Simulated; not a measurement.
In r²SCAN in a plane-wave PAW code, AlCo in the CsCl type structure (Pm-3m) relaxes to a = 2.824 Å. Its formation energy from the elements is -0.53 eV/atom, with no fitted shifts.

Electronic character: metallic (no gap). The magnetic state found is ferromagnetic. The net moment is 0.05 μB per atom.

The bulk modulus is 194 GPa. The relaxed-ion elastic constants in GPa are C11 = 302, C12 = 140, C44 = 163. The elastic constants imply a Debye temperature near 649 K. Bader charges are Al +2.06, Co -2.06 e.

Measured, for comparison: a (Å) 2.861 [room temperature; as given in arXiv:1910.09660] against 2.824; B₀ (GPa) 162 [room temperature; as given in arXiv:1910.09660] against 194; ΔH_f (eV/atom) -0.54 [room temperature; 298 K; as given in Amanda Wang, Ryan Kingsbury, Matthew McDermott et al., Scientific Reports (2021), doi:10.1038/s41598-021-94550-5] against -0.53. The calculation is for a static lattice.

The r²SCAN relaxation kept the symmetry of its start. Spin order of the final state: ferromagnetic, the only order run, not a proven ground state. The cell computed holds one magnetic atom, so no antiferromagnetic order was within reach. Other orbital occupations within this spin state were not tried. For itinerant 3d metals, meta-GGAs of the SCAN family and hybrids are commonly reported to give too large moments. As this level gives no gap, shear constants depend on the k-mesh and smearing (Fermi–Dirac, 0.1 eV here). The references are the lowest solids computed at this level, not always the standard phases.

Potentials: the later of the program's two PAW sets.
